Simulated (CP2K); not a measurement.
**PM6 run of C2H2O (ethenone)**

Aim: the vertical ionisation energy of C2H2O (ethenone) at PM6, from 2 runs. 

Program for the calculation: CP2K 2026.2.

1 further run of the same task is left out (set aside as unsound or not needed).

**The experiment to reproduce.**

NIST CCCBDB quotes, for the gas: dipole moment 1.42 D.

How close the calculation comes is told below.

## (1) The molecule

C2H2O: 5 atoms, total charge 0, spin state singlet. SMILES: `C=C=O`. Geometry: relaxed at PBE0-D4/def2-TZVP.

Bond lengths: C1–C2 1.307 Å, C2–O3 1.156 Å, C1–H4 1.080 Å, C1–H5 1.080 Å. Angles: C1–C2–O3 180.0°, C2–C1–H4 119.5°, C2–C1–H5 119.5°, H4–C1–H5 121.1°.

## (2) A single-point energy at PM6

molecule.xyz reads:

```xyz
5

C     -0.361800     0.279000    -0.270700
C      0.535300    -0.429800     0.362500
O      1.329000    -1.057000     0.922700
H     -1.204100    -0.217300    -0.729100
H     -0.248500     1.351400    -0.326800
```

run.inp reads:

```
&GLOBAL
   PROJECT run
   RUN_TYPE ENERGY
   PRINT_LEVEL MEDIUM
&END GLOBAL

&FORCE_EVAL
   METHOD QS
   &DFT
      CHARGE 0
      MULTIPLICITY 1
      &QS
         METHOD PM6
         EPS_DEFAULT 1.0E-10
         &SE
            &COULOMB
               CUTOFF [angstrom] 50
               RC_RANGE [angstrom] 0
            &END COULOMB
            &EXCHANGE
               CUTOFF [angstrom] 50
               RC_RANGE [angstrom] 0
            &END EXCHANGE
         &END SE
      &END QS
      ! isolated system
      &POISSON
         PERIODIC NONE
         POISSON_SOLVER ANALYTIC
      &END POISSON
      &SCF
         SCF_GUESS ATOMIC
         EPS_SCF 1.0E-06
         MAX_SCF 80
         ADDED_MOS 4
         &DIAGONALIZATION
            ALGORITHM STANDARD
         &END DIAGONALIZATION
         &MIXING
            METHOD DIRECT_P_MIXING
            ALPHA 0.4
         &END MIXING
      &END SCF
      ! extra output
      &PRINT
         &MOMENTS
            PERIODIC F
            REFERENCE COM
            MAX_MOMENT 1
         &END MOMENTS
         &MO ON
            ENERGIES T
            OCCUPATION_NUMBERS T
            NDIGITS 6
            &EACH
               QS_SCF 0
            &END EACH
            ADD_LAST NUMERIC
         &END MO
         &HIRSHFELD OFF
         &END HIRSHFELD
      &END PRINT
   &END DFT
   &SUBSYS
      &CELL
         ABC [angstrom] 12.5 12.4 11.7
         PERIODIC NONE
      &END CELL
      &TOPOLOGY
         COORD_FILE_NAME molecule.xyz
         COORD_FILE_FORMAT XYZ
         &CENTER_COORDINATES
         &END CENTER_COORDINATES
      &END TOPOLOGY
   &END SUBSYS
&END FORCE_EVAL
```

Launch:

```sh
$ OMP_NUM_THREADS=1 cp2k.psmp -i run.inp > run.out 2>&1
```

Log:

```text
CP2K| version string:                                       CP2K version 2026.2
[...]
 GLOBAL| Method name                                                        CP2K
[...]
 GLOBAL| Run type                                                         ENERGY
[...]
                             - Atoms:                                          5
[...]
                             - Spherical basis functions:                     14
[...]
 Number of electrons:                                                         16
[...]
     1 P_Mix/Diag. 0.40E+00    0.0     0.72560958       -16.5562000955 -1.66E+01
[...]
    16 DIIS/Diag.  0.91E-07    0.0     0.00000012       -20.6789005623 -3.57E-12
  *** SCF run converged in    16 steps ***
  Core-core repulsion energy [eV]:                            692.60914827891168
  Core Hamiltonian energy [eV]:                              -924.95235196489375
  Two-electron integral energy [eV]:                         -660.71659449094386
  Electronic energy [eV]:                                   -1255.31064921036568
  Total energy [eV]:                                         -562.70150093145401
  Atomic reference energy [eV]:                               561.94671161258680
  Heat of formation [kcal/mol]:                               -17.40585656980617
[...]
 SE_DIPOLE| Moment [Debye]          0.44617490      -0.35282432       0.31481131
 SE_DIPOLE| Derivative [a.u.]       0.00000000       0.00000000       0.00000000
 ENERGY| Total FORCE_EVAL ( QS ) energy [hartree]            -20.678900562268794
[...]
```

Wall time 0.2 s (1 thread of Arm Neoverse V2, shared host).

## (3) The doublet cation at the same level

molecule.xyz is that of step 2.

calc.inp reads:

```
&GLOBAL
  PROJECT calc
  RUN_TYPE ENERGY
  PRINT_LEVEL MEDIUM
&END GLOBAL

&FORCE_EVAL
  METHOD Quickstep
  &DFT
    CHARGE 1
    MULTIPLICITY 2
    UNRESTRICTED_KOHN_SHAM T
    ! Quickstep
    &QS
      METHOD PM6
      EPS_DEFAULT 1.0E-10
      &SE
        &COULOMB
          CUTOFF [angstrom] 50
          RC_RANGE [angstrom] 0
        &END COULOMB
        &EXCHANGE
          CUTOFF [angstrom] 50
          RC_RANGE [angstrom] 0
        &END EXCHANGE
      &END SE
    &END QS
    &POISSON
      PERIODIC NONE
      POISSON_SOLVER ANALYTIC
    &END POISSON
    &SCF
      SCF_GUESS ATOMIC
      EPS_SCF 1.0E-06
      MAX_SCF 80
      ADDED_MOS 4
      &DIAGONALIZATION
        ALGORITHM STANDARD
      &END DIAGONALIZATION
      &MIXING
        METHOD DIRECT_P_MIXING
        ALPHA 0.4
      &END MIXING
    &END SCF
    &PRINT
      &MOMENTS
        PERIODIC F
        REFERENCE COM
        MAX_MOMENT 1
      &END MOMENTS
      &MO ON
        ENERGIES T
        OCCUPATION_NUMBERS T
        NDIGITS 6
        &EACH
          QS_SCF 0
        &END EACH
        ADD_LAST NUMERIC
      &END MO
      &HIRSHFELD OFF
      &END HIRSHFELD
    &END PRINT
  &END DFT
  ! atoms, cell and kinds
  &SUBSYS
    &CELL
      ABC 12.5 12.4 11.7
      PERIODIC NONE
    &END CELL
    &TOPOLOGY
      COORD_FILE_NAME molecule.xyz
      COORD_FILE_FORMAT XYZ
      &CENTER_COORDINATES
      &END CENTER_COORDINATES
    &END TOPOLOGY
  &END SUBSYS
&END FORCE_EVAL
```

Launch:

```sh
$ OMP_NUM_THREADS=1 cp2k.psmp -i calc.inp -o calc.out
```

Log:

```text
CP2K| version string:                                       CP2K version 2026.2
[...]
 GLOBAL| Method name                                                        CP2K
[...]
 GLOBAL| Run type                                                         ENERGY
[...]
                             - Atoms:                                          5
[...]
                             - Spherical basis functions:                     14
[...]
 Number of electrons:                                                          8
[...]
     1 P_Mix/Diag. 0.40E+00    0.0     0.34571035       -16.0658134084 -1.61E+01
[...]
    19 DIIS/Diag.  0.42E-06    0.0     0.00000045       -20.3316178659 -5.25E-12
  *** SCF run converged in    19 steps ***
  Core-core repulsion energy [eV]:                            692.60914827891168
  Core Hamiltonian energy [eV]:                              -874.17838344861400
  Two-electron integral energy [eV]:                         -743.36444600935306
  Electronic energy [eV]:                                   -1245.86060645329053
  Total energy [eV]:                                         -553.25145817437885
  Atomic reference energy [eV]:                               561.94671161258680
  Heat of formation [kcal/mol]:                               200.51732370922917
[...]
 SE_DIPOLE| Moment [Debye]          1.38747114      -1.09653984       0.97925599
 SE_DIPOLE| Derivative [a.u.]       0.00000000       0.00000000       0.00000000
 ENERGY| Total FORCE_EVAL ( QS ) energy [hartree]            -20.331617865920432
[...]
```

Run time: 0.22 s. Hardware: 1 thread of Arm Neoverse V2, shared host.

## (4) Results

Level: PM6.

```
                                          quantity           value
                       singlet C2H2O: total energy    -20.67890 Eh
                      singlet C2H2O: dipole moment          0.65 D
                        singlet C2H2O: HOMO energy        -9.83 eV
                        singlet C2H2O: LUMO energy         0.07 eV
                      singlet C2H2O: HOMO–LUMO gap         9.90 eV
                  singlet C2H2O: heat of formation  -17.4 kcal/mol
                      doublet cation: total energy    -20.33162 Eh
doublet cation: HOMO energy (highest over α and β)       -18.24 eV
 doublet cation: LUMO energy (lowest over α and β)        -9.12 eV
                 doublet cation: heat of formation  200.5 kcal/mol
vertical ionisation energy (to the doublet cation)        9.450 eV
```

**Reading.** Removing an electron at fixed nuclei costs 9.45 eV (912 kJ/mol). The measured dipole moment is 1.42 D (NIST CCCBDB); the computed value is 0.77 D (54 %) too low.
